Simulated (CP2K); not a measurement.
# C2H3Cl (SMILES C=CCl) at AM1

Aim: the vertical singlet–triplet gap of C2H3Cl at AM1, from 2 runs. 

The calculation is run with CP2K 2026.2.

7 further runs of the same task are left out: 3 that didn't finish, 4 set aside as unsound or not needed.

**Experimental background.**

NIST CCCBDB quotes, for the gas: dipole moment 1.45 D.

The results are compared with them further down.

## 1. Starting point

The species is C2H3Cl (6 atoms), meant as a singlet with charge 0. As SMILES, `C=CCl`. Geometry: relaxed at PBE0-D4/def2-TZVP.

Bond lengths: C1–C2 1.320 Å, C2–Cl3 1.721 Å, C1–H4 1.083 Å, C1–H5 1.083 Å, C2–H6 1.083 Å. Angles: C1–C2–Cl3 123.5°, C1–C2–H6 123.6°, Cl3–C2–H6 112.9°, C2–C1–H4 122.1°, C2–C1–H5 119.4°, H4–C1–H5 118.4°.

## 2. The energy at AM1

The input, gas.inp:

```
&GLOBAL
 PROJECT gas
 RUN_TYPE ENERGY
 PRINT_LEVEL MEDIUM
&END GLOBAL

&FORCE_EVAL
 METHOD QS
 &DFT
  &QS
   METHOD AM1
   EPS_DEFAULT 1.0E-10
   &SE
    &COULOMB
     CUTOFF [angstrom] 50
     RC_RANGE [angstrom] 0
    &END COULOMB
    &EXCHANGE
     CUTOFF [angstrom] 50
     RC_RANGE [angstrom] 0
    &END EXCHANGE
   &END SE
  &END QS
  # no periodic images
  &POISSON
   PERIODIC NONE
   POISSON_SOLVER ANALYTIC
  &END POISSON
  &SCF
   SCF_GUESS ATOMIC
   EPS_SCF 1.0E-06
   MAX_SCF 100
   ADDED_MOS 8
   &DIAGONALIZATION
    ALGORITHM STANDARD
   &END DIAGONALIZATION
   &MIXING
    METHOD DIRECT_P_MIXING
    ALPHA 0.4
   &END MIXING
  &END SCF
  # extra output
  &PRINT
   &MOMENTS
    PERIODIC F
    REFERENCE COM
    MAX_MOMENT 1
   &END MOMENTS
   &MO ON
    ENERGIES T
    OCCUPATION_NUMBERS T
    NDIGITS 6
    &EACH
     QS_SCF 0
    &END EACH
    ADD_LAST NUMERIC
   &END MO
   &HIRSHFELD OFF
   &END HIRSHFELD
  &END PRINT
 &END DFT
 # structure
 &SUBSYS
  # box in angstrom
  &CELL
   ABC 11.8 12.8 12.2
   PERIODIC NONE
  &END CELL
  &COORD
   C      5.430975     6.783035     5.594835
   C      6.271305     6.569455     6.589845
   Cl     6.790215     5.001475     7.073655
   H      5.009785     5.973285     5.012725
   H      5.148145     7.798525     5.345745
   H      6.706595     7.360315     7.187275
  &END COORD
 &END SUBSYS
&END FORCE_EVAL
```

Launch:

```
$ OMP_NUM_THREADS=1 cp2k.psmp gas.inp > gas.out
```

Log:

```text
CP2K| version string:                                       CP2K version 2026.2
 CP2K| Input file name                                                   gas.inp

 GLOBAL| Basis set file name                                           BASIS_SET
 GLOBAL| Potential file name                                           POTENTIAL
 GLOBAL| Coordinate file name                                      __STD_INPUT__
 GLOBAL| Method name                                                        CP2K
 GLOBAL| Project name                                                        gas
 GLOBAL| Run type                                                         ENERGY
 GLOBAL| FFT library                                                       FFTW3
 GLOBAL| Diagonalization library                                       ScaLAPACK
 GLOBAL| Global print level                                               MEDIUM
 GLOBAL| Total number of message passing processes                             1
 GLOBAL| Number of threads for this process                                    1
 GLOBAL| CPU model name                                                  UNKNOWN

 CELL| Volume [angstrom^3]:                                          1842.688000
 CELL| Vector a [angstrom]:      11.800     0.000     0.000   |a| =    11.800000
 CELL| Vector b [angstrom]:       0.000    12.800     0.000   |b| =    12.800000
 CELL| Vector c [angstrom]:       0.000     0.000    12.200   |c| =    12.200000
 CELL| Angle (b,c), alpha [degree]:                                    90.000000
 CELL| Angle (a,c), beta  [degree]:                                    90.000000
 CELL| Angle (a,b), gamma [degree]:                                    90.000000
 CELL| Numerically orthorhombic:                                             YES
 CELL| Periodicity                                                          NONE

 GENERATE|  Preliminary Number of Bonds generated:                             0
 GENERATE|  Achieved consistency in connectivity generation.

                                   2008 - 2015

 SEMIEMPIRICAL|                             Coulomb Integral cutoff/taper values
 SEMIEMPIRICAL| Cutoff [a.u.]                                             94.486
 SEMIEMPIRICAL| Taper  [a.u.]                                             94.486
 SEMIEMPIRICAL| Range  [a.u.]                                              0.000

 SEMIEMPIRICAL|                            Exchange Integral cutoff/taper values
 SEMIEMPIRICAL| Cutoff [a.u.]                                             94.486
 SEMIEMPIRICAL| Taper  [a.u.]                                             94.486
 SEMIEMPIRICAL| Range  [a.u.]                                              0.000

 *** WARNING in qs_environment.F:2210 :: More added MOs requested than     ***
 *** available. The full set of unoccupied MOs will be used. Use           ***
 *** 'ADDED_MOS -1' to always use all available MOs and to get rid of this ***
 *** warning.                                                              ***

 ATOMIC KIND INFORMATION

  1. Atomic kind: C                                     Number of atoms:       2

     Orbital Basis Set                                             Carbon_STO-6G

       Number of orbital shell sets:                                           2
       Number of orbital shells:                                               2
       Number of primitive Cartesian functions:                               12
       Number of Cartesian basis functions:                                    4
       Number of spherical basis functions:                                    4
       Norm type:                                                              2

     AE Potential information for                                         Carbon
       Gaussian exponent of the core charge distribution:               3.373250
       Electronic configuration (s p d ...):                       2   2   0   0

  2. Atomic kind: Cl                                    Number of atoms:       1

     Orbital Basis Set                                           Chlorine_STO-6G

       Number of orbital shell sets:                                           2
       Number of orbital shells:                                               2
       Number of primitive Cartesian functions:                               12
       Number of Cartesian basis functions:                                    4
       Number of spherical basis functions:                                    4
       Norm type:                                                              2

     AE Potential information for                                       Chlorine
       Gaussian exponent of the core charge distribution:               2.040608
       Electronic configuration (s p d ...):                       2   5   0   0

  3. Atomic kind: H                                     Number of atoms:       3

     Orbital Basis Set                                           Hydrogen_STO-6G

       Number of orbital shell sets:                                           1
       Number of orbital shells:                                               1
       Number of primitive Cartesian functions:                                6
       Number of Cartesian basis functions:                                    1
       Number of spherical basis functions:                                    1
       Norm type:                                                              2

     AE Potential information for                                       Hydrogen
       Gaussian exponent of the core charge distribution:              12.500000
       Electronic configuration (s p d ...):                       1   0   0   0

 MOLECULE KIND INFORMATION

 All atoms are their own molecule, skipping detailed information

 TOTAL NUMBERS AND MAXIMUM NUMBERS

  Total number of            - Atomic kinds:                                   3
                             - Atoms:                                          6
                             - Shell sets:                                     9
                             - Shells:                                         9
                             - Primitive Cartesian functions:                 54
                             - Cartesian basis functions:                     15
                             - Spherical basis functions:                     15

  Maximum angular momentum of the orbital basis functions:                     1

 MODULE QUICKSTEP: ATOMIC COORDINATES IN ANGSTROM

   Atom Kind Element         X             Y             Z       Z(eff)     Mass
      1    1 C     6      5.430975      6.783035      5.594835   4.0000  12.0107
      2    1 C     6      6.271305      6.569455      6.589845   4.0000  12.0107
      3    2 Cl   17      6.790215      5.001475      7.073655   7.0000  35.4530
      4    3 H     1      5.009785      5.973285      5.012725   1.0000   1.0079
      5    3 H     1      5.148145      7.798525      5.345745   1.0000   1.0079
      6    3 H     1      6.706595      7.360315      7.187275   1.0000   1.0079

 SCF PARAMETERS         Density guess:                                    ATOMIC
                        --------------------------------------------------------
                        max_scf:                                             100
                        max_scf_history:                                       0
                        max_diis:                                              4
                        --------------------------------------------------------
                        eps_scf:                                        1.00E-06
                        eps_scf_history:                                0.00E+00
                        eps_diis:                                       1.00E-01
                        eps_eigval:                                     1.00E-05
                        --------------------------------------------------------
                        level_shift [a.u.]:                             0.000000
                        added MOs                                         6    0
                        --------------------------------------------------------
                        Mixing method:                           DIRECT_P_MIXING
                        --------------------------------------------------------
                        No outer SCF

 PW_GRID| Information for grid number                                          1
 PW_GRID| Cutoff [a.u.]                                                      1.0
 PW_GRID| spherical cutoff:                                                   NO
 PW_GRID|   Bounds   1             -6       5                Points:          12
 PW_GRID|   Bounds   2             -6       5                Points:          12
 PW_GRID|   Bounds   3             -6       5                Points:          12
 PW_GRID| Volume element (a.u.^3)   7.196         Volume (a.u.^3)     12435.0752
 PW_GRID| Grid span                                                    FULLSPACE

 POISSON| Solver                                                        ANALYTIC
 POISSON| Periodicity                                                       NONE

 Extrapolation method: initial_guess

 Number of electrons:                                                         18
 Number of occupied orbitals:                                                  9
 Number of molecular orbitals:                                                15

 Number of orbital functions:                                                 15
 Number of independent orbital functions:                                     15

 SCF WAVEFUNCTION OPTIMIZATION

  Step     Update method      Time    Convergence         Total energy    Change
  ------------------------------------------------------------------------------
     1 P_Mix/Diag. 0.40E+00    0.0     0.76865326       -20.6362190705 -2.06E+01
     2 P_Mix/Diag. 0.40E+00    0.0     0.46130118       -21.9474723611 -1.31E+00
     3 P_Mix/Diag. 0.40E+00    0.0     0.27980069       -22.9129929669 -9.66E-01
     4 P_Mix/Diag. 0.40E+00    0.0     0.17541609       -23.5609270045 -6.48E-01
     5 P_Mix/Diag. 0.40E+00    0.0     0.12922791       -23.9761733418 -4.15E-01
     6 P_Mix/Diag. 0.40E+00    0.0     0.10141216       -24.2357162652 -2.60E-01
     7 P_Mix/Diag. 0.40E+00    0.0     0.07829065       -24.3956323098 -1.60E-01
     8 DIIS/Diag.  0.73E-02    0.0     0.10178011       -24.4933352055 -9.77E-02
     9 P_Mix/Diag. 0.40E+00    0.0     0.00037937       -24.6436623811 -1.50E-01
    10 DIIS/Diag.  0.36E-04    0.0     0.00033024       -24.6436625651 -1.84E-07
    11 DIIS/Diag.  0.62E-04    0.0     0.00013366       -24.6436629910 -4.26E-07
    12 DIIS/Diag.  0.98E-04    0.0     0.00005421       -24.6436629048  8.62E-08
    13 DIIS/Diag.  0.83E-04    0.0     0.00003450       -24.6436629532 -4.84E-08
    14 DIIS/Diag.  0.93E-04    0.0     0.00033840       -24.6436629268  2.63E-08
    15 DIIS/Diag.  0.36E-05    0.0     0.00001203       -24.6436630578 -1.31E-07
    16 DIIS/Diag.  0.16E-05    0.0     0.00000509       -24.6436630579 -1.21E-10
    17 DIIS/Diag.  0.36E-06    0.0     0.00000133       -24.6436630579 -2.85E-11
    18 DIIS/Diag.  0.87E-07    0.0     0.00000017       -24.6436630579 -2.14E-12

  *** SCF run converged in    18 steps ***

  Core-core repulsion energy [eV]:                            791.68170173032843
  Core Hamiltonian energy [eV]:                             -1066.92893439772456
  Two-electron integral energy [eV]:                         -790.68188486819486
  Electronic energy [eV]:                                   -1462.26987683182188

  Total energy [eV]:                                         -670.58817510149368

  Atomic reference energy [eV]:                               670.87547679519218
  Heat of formation [kcal/mol]:                                 6.62533497464362

 MO| EIGENVALUES AND OCCUPATION NUMBERS
 MO|
 MO|  Index      Eigenvalue [a.u.]        Eigenvalue [eV]             Occupation
 MO|      1              -1.383867             -37.656931               2.000000
 MO|      2              -1.224711             -33.326093               2.000000
 MO|      3              -0.825997             -22.476526               2.000000
 MO|      4              -0.624143             -16.983794               2.000000
 MO|      5              -0.566258             -15.408653               2.000000
 MO|      6              -0.493186             -13.420264               2.000000
 MO|      7              -0.473288             -12.878830               2.000000
 MO|      8              -0.430275             -11.708370               2.000000
 MO|      9              -0.379345             -10.322492               2.000000
 MO|     10               0.031240               0.850090               0.000000
 MO|     11               0.052024               1.415639               0.000000
 MO|     12               0.138369               3.765225               0.000000
 MO|     13               0.163660               4.453426               0.000000
 MO|     14               0.184429               5.018574               0.000000
 MO|     15               0.186237               5.067758               0.000000
 MO| Sum:                                                              18.000000
 MO| E(Fermi):           -0.379345 a.u.        -10.322492 eV
 MO| Band gap:            0.410585 a.u.         11.172582 eV

 POPULATION ANALYSIS

  # Atom   Element   Kind        Atomic population                    Net charge
       1      C         1                 4.213046                     -0.213046
       2      C         1                 4.141044                     -0.141044
       3      Cl        2                 7.051435                     -0.051435
       4      H         3                 0.868885                      0.131115
       5      H         3                 0.872031                      0.127969
       6      H         3                 0.853559                      0.146441
 # Total charge                          18.000000                      0.000000

 SE_DIPOLE| Dipole type                                             non-periodic
 SE_DIPOLE| Moment [a.u.]           0.17241078      -0.44042089       0.16807501
 SE_DIPOLE| Moment [Debye]          0.43822445      -1.11943814       0.42720403
 SE_DIPOLE| Derivative [a.u.]       0.00000000       0.00000000       0.00000000

 ENERGY| Total FORCE_EVAL ( QS ) energy [hartree]            -24.643663057949276

 MEMORY| Estimated peak process memory [MiB]                                 138

 -------------------------------------------------------------------------------
 ----                             MULTIGRID INFO                            ----
 -------------------------------------------------------------------------------
 total grid count     :           930              cutoff [a.u.]            1.00

 -------------------------------------------------------------------------------
 -                                                                             -
 -                                T I M I N G                                  -
 -                                                                             -
 -------------------------------------------------------------------------------
 SUBROUTINE                       CALLS  ASD         SELF TIME        TOTAL TIME
                                MAXIMUM       AVERAGE  MAXIMUM  AVERAGE  MAXIMUM
 CP2K                                 1  1.0    0.002    0.002    0.023    0.023
 qs_energies                          1  2.0    0.000    0.000    0.018    0.018
 scf_env_do_scf                       1  3.0    0.000    0.000    0.017    0.017
 scf_env_do_scf_inner_loop           18  4.0    0.001    0.001    0.017    0.017
 qs_scf_new_mos                      18  5.0    0.000    0.000    0.012    0.012
 calculate_dm_sparse                 18  6.0    0.000    0.000    0.008    0.008
 cp_dbcsr_plus_fm_fm_t               18  7.0    0.000    0.000    0.008    0.008
 dbcsr_multiply_generic              18  8.0    0.000    0.000    0.006    0.006
 qs_ks_update_qs_env                 18  5.0    0.000    0.000    0.004    0.004
 rebuild_ks_matrix                   18  6.0    0.000    0.000    0.003    0.003
 build_se_fock_matrix                18  7.0    0.000    0.000    0.003    0.003
 make_m2s                            36  9.0    0.000    0.000    0.003    0.003
 build_fock_matrix_coulomb           18  8.0    0.000    0.000    0.003    0.003
 qs_init_subsys                       1  2.0    0.000    0.000    0.002    0.002
 dbcsr_finalize                     319 10.2    0.001    0.001    0.002    0.002
 -------------------------------------------------------------------------------

 -------------------------------------------------------------------------------
```

Wall time 0.22 s (1 thread of Arm Neoverse V2, shared host).

(Part 1 of 2 ends here.)
